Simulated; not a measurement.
**CH₅FN₂S₂: single points with varied inputs**

Aim: run CH₅FN₂S₂ under a spread of inputs, and see what each costs and gives.

Program: an electronic-structure code, Gaussian basis. Level of theory: the settings change from run to run. These are calculated values, not measurements.

## Step 1: The relaxed structure

The geometry comes from an earlier relaxation with PBE0-D4 in a triple-zeta def2 set; it is a stationary point, not always the lowest conformer.

SMILES `NC(N)(F)SS`, 11 atoms, charge 0, spin multiplicity 1.

Atoms are counted from 1 here; the program's logs count them from 0.

Bond lengths: N1–C2 1.403 Å, N1–H7 1.010 Å, N1–H8 1.012 Å, C2–N3 1.410 Å, C2–F4 1.391 Å, C2–S5 1.868 Å, N3–H9 1.013 Å, N3–H10 1.011 Å, S5–S6 2.030 Å, S6–H11 1.348 Å. Angles: C2–N1–H7 112.3°, C2–N1–H8 110.5°, H7–N1–H8 110.9°, N1–C2–N3 110.5°, N1–C2–F4 113.6°, N1–C2–S5 104.3°, N3–C2–F4 105.9°, N3–C2–S5 116.7°, F4–C2–S5 106.1°, C2–N3–H9 110.0°, C2–N3–H10 110.2°, H9–N3–H10 109.5°, C2–S5–S6 101.4°, S5–S6–H11 99.3°.

## Step 2: HF/aug-cc-pVTZ

This run has charge +1, multiplicity 2, restricted open-shell orbitals, coordinates scaled by 0.96, finite nuclei.

The input, in.yaml:

```yaml
crystal:
  periodic: [false, false, false]
  atoms:
    - {symbol: N, position_ang: [-0.108875, -0.585565, -1.545978]}
    - {symbol: C, position_ang: [0.082967, -0.234314, -0.259981]}
    - {symbol: N, position_ang: [1.295468, 0.347366, -0.104030]}
    - {symbol: F, position_ang: [0.061359, -1.268137, 0.584534]}
    - {symbol: S, position_ang: [-1.348866, 0.767416, 0.144117]}
    - {symbol: S, position_ang: [-0.992312, 1.215362, 2.006545]}
    - {symbol: H, position_ang: [-0.928052, -1.089335, -1.671269]}
    - {symbol: H, position_ang: [0.657267, -1.080112, -1.881399]}
    - {symbol: H, position_ang: [1.434267, 0.583503, 0.829283]}
    - {symbol: H, position_ang: [1.356524, 1.146254, -0.652353]}
    - {symbol: H, position_ang: [-1.446865, 0.143034, 2.570212]}
basis:
  gaussian: {orbitals: aug-cc-pVTZ, nuclear_model: gaussian}
total_charge: 1
magnetization: {spin_polarized: false, initial_magnetization: 1}
hamiltonian: {xc: {name: HF}}
```

Launch:

```console
$ dft run in.yaml --threads 4 --pin off --events-out ev --progress --plain --max-ram 10444MiB
```

Log:

```text
Functional definition: HF
  name "HF"
  cite "Fock, Z. Phys. 61, 126 (1930) doi:10.1007/BF01340294"
  parent pbe
  exchange = exact_x
  correlation = 0
2203 factors; their error is unknown
mean field evaluation 1: about -28398.9479 eV, gradient 6.4e1 eV
mean field evaluation 2: about -28399.7680 eV, gradient 5.4e1 eV
mean field evaluation 4: about -28407.3344 eV, gradient 6.3e0 eV
mean field evaluation 8: about -28407.7095 eV, gradient 8.1e-1 eV
mean field evaluation 16: about -28408.2240 eV, gradient 1.2e-1 eV
mean field evaluation 32: about -28123.7871 eV, gradient 3.0e2 eV
mean field evaluation 64: about -28406.6450 eV, gradient 1.3e1 eV
mean field evaluation 96: about -28405.4688 eV, gradient 7.1e0 eV
mean field evaluation 128: about -28407.1960 eV, gradient 6.5e0 eV
mean field evaluation 160: about -28407.7326 eV, gradient 6.4e-1 eV
mean field -28408.22418246 eV, -1043.9829829193 hartree, gradient 5.2e-5 eV, S^2 0.750000; 2 other end points of the search recorded, 0 dependent functions left out
reference -28408.22418246 eV, -1043.9829829193 hartree; 33, 32 occupied and 366, 367 virtual orbitals, 2203 factors
Total energy: -28408.22418246 eV, -1043.9829829193 hartree
```

Wall time 64 s (4 threads of Intel Xeon 6975P-C, shared host); peak memory 3.2 GiB.

## Step 3: B3LYP5/def2-mTZVP

Options: charge +1, multiplicity 2, restricted open-shell orbitals, high accuracy.

The input, in.yaml:

```yaml
crystal:
  periodic: [false, false, false]
  atoms:
    - {symbol: N, position_ang: [-0.113412, -0.609963, -1.610394]}
    - {symbol: C, position_ang: [0.086424, -0.244077, -0.270814]}
    - {symbol: N, position_ang: [1.349446, 0.361839, -0.108364]}
    - {symbol: F, position_ang: [0.063915, -1.320976, 0.608889]}
    - {symbol: S, position_ang: [-1.405069, 0.799391, 0.150122]}
    - {symbol: S, position_ang: [-1.033658, 1.266002, 2.090151]}
    - {symbol: H, position_ang: [-0.966721, -1.134724, -1.740905]}
    - {symbol: H, position_ang: [0.684653, -1.125116, -1.959790]}
    - {symbol: H, position_ang: [1.494028, 0.607816, 0.863836]}
    - {symbol: H, position_ang: [1.413046, 1.194015, -0.679535]}
    - {symbol: H, position_ang: [-1.507151, 0.148994, 2.677304]}
basis:
  gaussian: {orbitals: def2-mTZVP}
total_charge: 1
magnetization: {spin_polarized: false, initial_magnetization: 1}
hamiltonian: {xc: {name: B3LYP5}}
accuracy: high
```

Same command.

Log (excerpt; [...] marks lines left out):

```text
Functional definition: B3LYP5
  name "B3LYP5"
  cite "Stephens, Devlin, Chabalowski & Frisch, J. Phys. Chem. 98, 11623 (1994) doi:10.1021/j100096a001"
  cite "Becke, Phys. Rev. A 38, 3098 (1988) doi:10.1103/PhysRevA.38.3098"
  cite "Lee, Yang & Parr, Phys. Rev. B 37, 785 (1988) doi:10.1103/PhysRevB.37.785"
  cite "Vosko, Wilk & Nusair, Can. J. Phys. 58, 1200 (1980) doi:10.1139/p80-159"
[...]
2774 factors; integrals over basis functions are off by at most 7.1e-9 eV
[...]
mean field -28474.13152937 eV, -1046.4050332446 hartree, gradient 4.7e-8 eV, S^2 0.750000; 7 other end points of the search recorded, 0 dependent functions left out
reference -28474.13157129 eV, -1046.4050347853 hartree; 33, 32 occupied and 102, 103 virtual orbitals, 2774 factors
Total energy: -28474.13157129 eV, -1046.4050347853 hartree
```

It took 10 s on 4 threads of Intel Xeon 6975P-C, shared host; peak memory 0.92 GiB.

## Step 4: PBE-QIDH/cc-pVTZ

Changes to in.yaml since step 3:

```diff
@@ -15,6 +15,3 @@
 basis:
-  gaussian: {orbitals: def2-mTZVP}
-total_charge: 1
-magnetization: {spin_polarized: false, initial_magnetization: 1}
-hamiltonian: {xc: {name: B3LYP5}}
-accuracy: high
+  gaussian: {orbitals: cc-pVTZ}
+hamiltonian: {xc: {name: PBE-QIDH}}
```

The command is unchanged.

Log (excerpt; [...] marks lines left out):

```text
Functional definition: PBE-QIDH
  name "PBE-QIDH"
  cite "Brémond, Sancho-García, Pérez-Jiménez & Adamo, J. Chem. Phys. 141, 031101 (2014) doi:10.1063/1.4890314"
  cite "Perdew, Burke & Ernzerhof, Phys. Rev. Lett. 77, 3865 (1996) doi:10.1103/PhysRevLett.77.3865"
[...]
1510 factors; integrals over basis functions are off by at most 1.0e-3 eV
[...]
mean field -28457.61431975 eV, -1045.7980369870 hartree, gradient 8.2e-6 eV, S^2 0.000000; 0 other end points of the search recorded, 0 dependent functions left out
14 core orbitals not correlated: weight in the atoms' cores, before any rotation towards them, 1.000 or more for the frozen orbitals, at most 0.000 for the correlated occupied ones
reference -28457.61433116 eV, -1045.7980374063 hartree; 19, 19 occupied and 225, 225 virtual orbitals, 1510 factors
second order -36.58837771 eV of doubles, -0.00000000 eV of singles
Total energy: -28469.81045706 eV, -1046.2462367663 hartree
```

It took 4.3 s on 4 threads of Intel Xeon 6975P-C, shared host; peak memory 0.77 GiB.

## Step 5: wB97X/def2-SVPD

Changes to in.yaml since step 4:

```diff
@@ -15,3 +15,3 @@
 basis:
-  gaussian: {orbitals: cc-pVTZ}
-hamiltonian: {xc: {name: PBE-QIDH}}
+  gaussian: {orbitals: def2-SVPD}
+hamiltonian: {xc: {name: wB97X}}
```

The command is unchanged.

Log (excerpt; [...] marks lines left out):

```text
Functional definition: wB97X
  name "wB97X"
  cite "Chai & Head-Gordon, J. Chem. Phys. 128, 084106 (2008) doi:10.1063/1.2834918"
  cite "Becke, J. Chem. Phys. 107, 8554 (1997) doi:10.1063/1.475007"
[...]
  # The coefficients of nought are those of the uniform gas.
[...]
      + exact_x_lr(omega)
[...]
      + integral(e_c_pw_opposite_spin*poly(b97_u_opposite, 1, cos1, cos2, cos3, cos4))
1564 factors; their error is unknown
585 factors; integrals over basis functions are off by at most 1.4e-5 eV
[...]
mean field -28473.71531060 eV, -1046.3897374872 hartree, gradient 3.0e-5 eV, S^2 0.000000; 0 other end points of the search recorded, 0 dependent functions left out
reference -28473.71526125 eV, -1046.3897356734 hartree; 33, 33 occupied and 144, 144 virtual orbitals, 1564 factors
Total energy: -28473.71526125 eV, -1046.3897356734 hartree
```

It took 4 s on 4 threads of Intel Xeon 6975P-C, shared host; peak memory 0.62 GiB.

## Step 6: RPA/aug-cc-pVTZ

Set apart from the defaults: atoms shaken by 0.03 Å.

The input, in.yaml:

```yaml
crystal:
  periodic: [false, false, false]
  atoms:
    - {symbol: N, position_ang: [-0.145681, -0.587322, -1.622905]}
    - {symbol: C, position_ang: [0.064093, -0.226600, -0.233501]}
    - {symbol: N, position_ang: [1.288995, 0.378870, -0.099170]}
    - {symbol: F, position_ang: [0.079075, -1.353107, 0.592693]}
    - {symbol: S, position_ang: [-1.418144, 0.811914, 0.153351]}
    - {symbol: S, position_ang: [-1.048773, 1.288173, 2.087832]}
    - {symbol: H, position_ang: [-0.949898, -1.094071, -1.737827]}
    - {symbol: H, position_ang: [0.653798, -1.130808, -1.966974]}
    - {symbol: H, position_ang: [1.476783, 0.608241, 0.857375]}
    - {symbol: H, position_ang: [1.385698, 1.195210, -0.671675]}
    - {symbol: H, position_ang: [-1.481375, 0.115886, 2.676621]}
basis:
  gaussian: {orbitals: aug-cc-pVTZ}
hamiltonian: {xc: {name: HF}}
correlation: {method: rpa}
```

Launched as before.

Log:

```text
Functional definition: HF
  name "HF"
  cite "Fock, Z. Phys. 61, 126 (1930) doi:10.1007/BF01340294"
  parent pbe
  exchange = exact_x
  correlation = 0
2294 factors; integrals over basis functions are off by at most 8.7e-4 eV
mean field evaluation 1: about -28411.9617 eV, gradient 4.8e1 eV
mean field evaluation 2: about -28412.2141 eV, gradient 4.8e1 eV
mean field evaluation 4: about -28417.0897 eV, gradient 4.0e0 eV
mean field evaluation 8: about -28417.1666 eV, gradient 3.4e-1 eV
mean field -28417.16706775 eV, -1044.3116278921 hartree, gradient 3.1e-6 eV, S^2 0.000000; 0 other end points of the search recorded, 0 dependent functions left out
14 core orbitals not correlated: weight in the atoms' cores, before any rotation towards them, 1.000 or more for the frozen orbitals, at most 0.000 for the correlated occupied ones
reference -28417.16706775 eV, -1044.3116278921 hartree; 19, 19 occupied and 366, 366 virtual orbitals, 2294 factors
Total energy: -28456.07460911 eV, -1045.7414536648 hartree
```

Run time: 15 s. Hardware: 4 threads of Intel Xeon 6975P-C, shared host; peak memory 2.2 GiB.

## Step 7: PBE0/6-31G

This run has multiplicity 3, restricted open-shell orbitals, density fitting with cc-pVTZ-jkfit, relativity set to none, high accuracy.

The input, in.yaml:

```yaml
crystal:
  periodic: [false, false, false]
  atoms:
    - {symbol: N, position_ang: [-0.113412, -0.609963, -1.610394]}
    - {symbol: C, position_ang: [0.086424, -0.244077, -0.270814]}
    - {symbol: N, position_ang: [1.349446, 0.361839, -0.108364]}
    - {symbol: F, position_ang: [0.063915, -1.320976, 0.608889]}
    - {symbol: S, position_ang: [-1.405069, 0.799391, 0.150122]}
    - {symbol: S, position_ang: [-1.033658, 1.266002, 2.090151]}
    - {symbol: H, position_ang: [-0.966721, -1.134724, -1.740905]}
    - {symbol: H, position_ang: [0.684653, -1.125116, -1.959790]}
    - {symbol: H, position_ang: [1.494028, 0.607816, 0.863836]}
    - {symbol: H, position_ang: [1.413046, 1.194015, -0.679535]}
    - {symbol: H, position_ang: [-1.507151, 0.148994, 2.677304]}
basis:
  gaussian: {orbitals: 6-31G, fitting: {mean_field: cc-pVTZ-jkfit}}
magnetization: {spin_polarized: false, initial_magnetization: 2}
hamiltonian: {xc: {name: PBE0}, pseudopotentials: {relativity: none}}
accuracy: high
```

The command is unchanged.

Log (excerpt; [...] marks lines left out):

```text
Functional definition: PBE0
  name "PBE0"
  cite "Adamo & Barone, J. Chem. Phys. 110, 6158 (1999) doi:10.1063/1.478522"
  cite "Perdew, Burke & Ernzerhof, Phys. Rev. Lett. 77, 3865 (1996) doi:10.1103/PhysRevLett.77.3865"
  parent pbe
[...]
708 factors; integrals over basis functions are off by at most 4.2e-3 eV
[...]
mean field -28462.06247346 eV, -1045.9615036209 hartree, gradient 8.2e-8 eV, S^2 2.000000; 4 other end points of the search recorded, 0 dependent functions left out
reference -28462.06247560 eV, -1045.9615036996 hartree; 34, 32 occupied and 38, 40 virtual orbitals, 708 factors
Total energy: -28462.06247560 eV, -1045.9615036996 hartree
```

It took 3.2 s on 4 threads of Intel Xeon 6975P-C, shared host; peak memory 0.36 GiB.

## Step 8: HSE06/cc-pVTZ-DK

Set apart from the defaults: high accuracy.

Changes to in.yaml since step 7:

```diff
@@ -15,5 +15,5 @@
 basis:
-  gaussian: {orbitals: 6-31G, fitting: {mean_field: cc-pVTZ-jkfit}}
-magnetization: {spin_polarized: false, initial_magnetization: 2}
-hamiltonian: {xc: {name: PBE0}, pseudopotentials: {relativity: none}}
+  gaussian: {orbitals: cc-pVTZ-DK}
+hamiltonian: {xc: {name: HSE06}}
 accuracy: high
+output: {forces: true}
```

Same command.

Log (excerpt; [...] marks lines left out):

```text
Functional definition: HSE06
  name "HSE06"
  cite "Heyd, Scuseria & Ernzerhof, J. Chem. Phys. 118, 8207 (2003) doi:10.1063/1.1564060"
  cite "Krukau, Vydrov, Izmaylov & Scuseria, J. Chem. Phys. 125, 224106 (2006) doi:10.1063/1.2404663"
  cite "Heyd & Scuseria, J. Chem. Phys. 120, 7274 (2004) doi:10.1063/1.1668634"
  cite "Ernzerhof & Perdew, J. Chem. Phys. 109, 3313 (1998) doi:10.1063/1.476928"
  cite "Perdew, Burke & Ernzerhof, Phys. Rev. Lett. 77, 3865 (1996) doi:10.1103/PhysRevLett.77.3865"
  parent pbe
[...]
  # The whole range is PBE's own exchange, as in plane waves. The composition of these papers is wPBEh.
[...]
4689 factors; integrals over basis functions are off by at most 4.1e-9 eV
117 factors; integrals over basis functions are off by at most 1.2e-9 eV
[...]
Atom 1 at     0.086424    -0.244077    -0.270814 Å, force     0.090956    -0.134480     0.021936 eV/Å
Atom 2 at     1.349446     0.361839    -0.108364 Å, force     0.069360     0.004637    -0.015745 eV/Å
Atom 3 at     0.063915    -1.320976     0.608889 Å, force    -0.003765     0.035399    -0.002622 eV/Å
Atom 4 at    -1.405069     0.799391     0.150122 Å, force    -0.156834     0.010067    -0.231603 eV/Å
Atom 5 at    -1.033658     1.266002     2.090151 Å, force     0.060819     0.125205     0.240262 eV/Å
Atom 6 at    -0.966721    -1.134724    -1.740905 Å, force     0.032840    -0.004944     0.014336 eV/Å
Atom 7 at     0.684653    -1.125116    -1.959790 Å, force    -0.027732    -0.001478     0.020778 eV/Å
Atom 8 at     1.494028     0.607816     0.863836 Å, force    -0.013938     0.004860    -0.028204 eV/Å
Atom 9 at     1.413046     1.194015    -0.679535 Å, force    -0.014730    -0.010541     0.031156 eV/Å
Atom 10 at    -1.507151     0.148994     2.677304 Å, force    -0.021813    -0.057863     0.025259 eV/Å
Dipole moment:     0.128230    -0.096391    -0.132538 e Å
```

It took 17 s on 4 threads of Intel Xeon 6975P-C, shared host; peak memory 2.2 GiB.

Largest force 0.280 eV/Å, dipole 1.00 D.

## Step 9: r2SCANh/def2-TZVP

Set apart from the defaults: density fitting with cc-pVTZ-jkfit, a point charge of 0.50 e beside it, high accuracy.

Changes to in.yaml since step 8:

```diff
@@ -15,5 +15,4 @@
 basis:
-  gaussian: {orbitals: cc-pVTZ-DK}
-hamiltonian: {xc: {name: HSE06}}
+  gaussian: {orbitals: def2-TZVP, fitting: {mean_field: cc-pVTZ-jkfit}, point_charges: [{charge: 0.50, position_ang: [6.039, 0.804, 0.828]}]}
+hamiltonian: {xc: {name: r2SCANh}}
 accuracy: high
-output: {forces: true}
```

Launched as before.

Log (excerpt; [...] marks lines left out):

```text
Functional definition: r2SCANh
  name "r2SCANh"
  cite "Bursch, Neugebauer, Ehlert & Grimme, J. Chem. Phys. 156, 134105 (2022) doi:10.1063/5.0086040"
  cite "Furness, Kaplan, Ning, Perdew & Sun, J. Phys. Chem. Lett. 11, 8208 (2020) doi:10.1021/acs.jpclett.0c02405"
  cite "Furness, Kaplan, Ning, Perdew & Sun, J. Phys. Chem. Lett. 11, 9248 (2020) doi:10.1021/acs.jpclett.0c03077"
  parent r2scan
[...]
708 factors; integrals over basis functions are off by at most 8.3e-1 eV
[...]
mean field -28484.83890834 eV, -1046.7985221641 hartree, gradient 3.6e-8 eV, S^2 0.000000; 0 other end points of the search recorded, 0 dependent functions left out
reference -28484.83890906 eV, -1046.7985221907 hartree; 33, 33 occupied and 195, 195 virtual orbitals, 708 factors
Total energy: -28484.83890906 eV, -1046.7985221907 hartree
```

It took 6 s on 4 threads of Intel Xeon 6975P-C, shared host; peak memory 0.55 GiB.

## Step 10: r2SCAN0/def2-TZVPP

Options: charge -1, multiplicity 2, density fitting with def2-universal-jkfit, D3(BJ) dispersion, high accuracy, the search for lower states set to full.

Changes to in.yaml since step 9:

```diff
@@ -15,4 +15,8 @@
 basis:
-  gaussian: {orbitals: def2-TZVP, fitting: {mean_field: cc-pVTZ-jkfit}, point_charges: [{charge: 0.50, position_ang: [6.039, 0.804, 0.828]}]}
-hamiltonian: {xc: {name: r2SCANh}}
+  gaussian: {orbitals: def2-TZVPP, fitting: {mean_field: def2-universal-jkfit}}
+total_charge: -1
+magnetization: {spin_polarized: true, initial_magnetization: 1}
+hamiltonian: {xc: {name: r2SCAN0}, dispersion: d3bj}
 accuracy: high
+scf: {lower_state_search: full}
+output: {forces: true}
```

Launched as before.

Log (excerpt; [...] marks lines left out):

```text
Warning: the engine holds no damping parameters fitted to this dispersion correction and functional, so the run takes those fitted to r2scan0 beside the three-body term, which d3bj leaves out (hamiltonian.dispersion, under Limitations)
Functional definition: r2SCAN0
  name "r2SCAN0"
  cite "Bursch, Neugebauer, Ehlert & Grimme, J. Chem. Phys. 156, 134105 (2022) doi:10.1063/5.0086040"
  cite "Furness, Kaplan, Ning, Perdew & Sun, J. Phys. Chem. Lett. 11, 8208 (2020) doi:10.1021/acs.jpclett.0c02405"
  cite "Furness, Kaplan, Ning, Perdew & Sun, J. Phys. Chem. Lett. 11, 9248 (2020) doi:10.1021/acs.jpclett.0c03077"
  parent r2scan
[...]
652 factors; integrals over basis functions are off by at most 1.6e0 eV
[...]
mean field -28483.06035155 eV, -1046.7331614079 hartree, gradient 1.9e-8 eV, S^2 0.756952; 8 other end points of the search recorded, 0 dependent functions left out
[...]
reference -28483.06035351 eV, -1046.7331614796 hartree; 34, 33 occupied and 244, 245 virtual orbitals, 652 factors
[...]
Atom 0 at    -0.113412    -0.609963    -1.610394 Å, force     0.474511    -0.365664    -0.435114 eV/Å
Atom 1 at     0.086424    -0.244077    -0.270814 Å, force    -1.734864     1.095612     0.242167 eV/Å
Atom 2 at     1.349446     0.361839    -0.108364 Å, force     0.891620    -0.015963    -0.043297 eV/Å
Atom 3 at     0.063915    -1.320976     0.608889 Å, force     0.356989    -0.419840     0.004870 eV/Å
Atom 4 at    -1.405069     0.799391     0.150122 Å, force    -1.056293    -1.542856    -5.444217 eV/Å
Atom 5 at    -1.033658     1.266002     2.090151 Å, force     1.275307     1.108743     5.650316 eV/Å
Atom 6 at    -0.966721    -1.134724    -1.740905 Å, force     0.038824     0.360612     0.174627 eV/Å
Atom 7 at     0.684653    -1.125116    -1.959790 Å, force     0.225159    -0.314565    -0.014800 eV/Å
Atom 8 at     1.494028     0.607816     0.863836 Å, force    -0.333308     0.064771    -0.200707 eV/Å
Atom 9 at     1.413046     1.194015    -0.679535 Å, force    -0.235899    -0.208972     0.245381 eV/Å
Atom 10 at    -1.507151     0.148994     2.677304 Å, force     0.097954     0.238121    -0.179225 eV/Å
Dipole moment:     0.522647    -0.391777    -0.455432 e Å
```

It took 79 s on 4 threads of Intel Xeon 6975P-C, shared host; peak memory 1.2 GiB.

Largest force 5.898 eV/Å, ⟨S²⟩ 0.757.

## Step 11: The runs in one table

```csv
level,charge,multiplicity,geometry,functions,energy (eV),time
HF/aug-cc-pVTZ,1,2,scaled,399,-28408.224,64 s
B3LYP5/def2-mTZVP,1,2,relaxed,135,-28474.132,10 s
PBE-QIDH/cc-pVTZ,0,1,relaxed,258,-28469.810,4.3 s
wB97X/def2-SVPD,0,1,relaxed,177,-28473.715,4 s
RPA/aug-cc-pVTZ,0,1,shaken,399,-28456.075,15 s
PBE0/6-31G,0,3,relaxed,72,-28462.062,3.2 s
HSE06/cc-pVTZ-DK,0,1,relaxed,258,-28538.273,17 s
r2SCANh/def2-TZVP,0,1,"relaxed, point charge",228,-28484.839,6 s
r2SCAN0/def2-TZVPP,-1,2,relaxed,278,-28483.157,79 s
```

## Step 12: Summary of results

| quantity | value |
| --- | --- |
| runs | 9 |
| quickest | PBE0/6-31G, 3.2 s |
| slowest | r2SCAN0/def2-TZVPP, 79 s |
| spread of total energies, same state and geometry | 68.5 eV |

What this shows: r2SCAN0/def2-TZVPP took 25 times as long as PBE0/6-31G. The jobs differ in tasks and options as well as level. Total energies at one charge and spin differ by 68 eV between levels, so only differences within one level mean anything. Some of these runs are scalar-relativistic and others not, which shifts the totals of all-electron atoms past neon by eV; core potentials, where a basis has them, take the core out of the total altogether. At the PBE0-D4/def2-TZVP geometry and in the same state, runs without warnings or point charges leave forces up to 0.28 eV/Å (HSE06/cc-pVTZ-DK).
